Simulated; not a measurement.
ZrSi2 in space group Cmcm (No. 63; Si on 4c, Si on 4c, Zr on 4c), plane-wave PAW r²SCAN, all energies at zero smearing, with the estimated change up to a 700 eV cutoff added, with one set of potentials and settings (totals compare only within such a set). Cell of 6 atoms (4 Si, 2 Zr): -10950.295 eV.

```json
[
 {"element": "Si", "reference phase": "Fd-3m, 2 atoms in the cell", "E (eV/atom)": "-639.0667"},
 {"element": "Zr", "reference phase": "P6_3/mmc, 2 atoms in the cell", "E (eV/atom)": "-4195.0260"}
]
```

Formation energy per atom, worked out: (-10950.295 − 4×(-639.0667) − 2×(-4195.0260))/6 = -0.663 eV/atom (-64 kJ per mol of atoms), at 0 K, without zero-point energy or fitted corrections.

Measured, for comparison: ΔH_f (eV/atom) -0.62 [room temperature; 298 K; as given in Amanda Wang, Ryan Kingsbury, Matthew McDermott et al., Scientific Reports (2021), doi:10.1038/s41598-021-94550-5] against -0.66. The calculation is for a static lattice.

The cell was relaxed with r²SCAN under the symmetry of its start. The run is not spin-polarised. The references are the lowest solids computed at this level, not always the standard phases.

Potentials: the later of the program's two PAW sets.
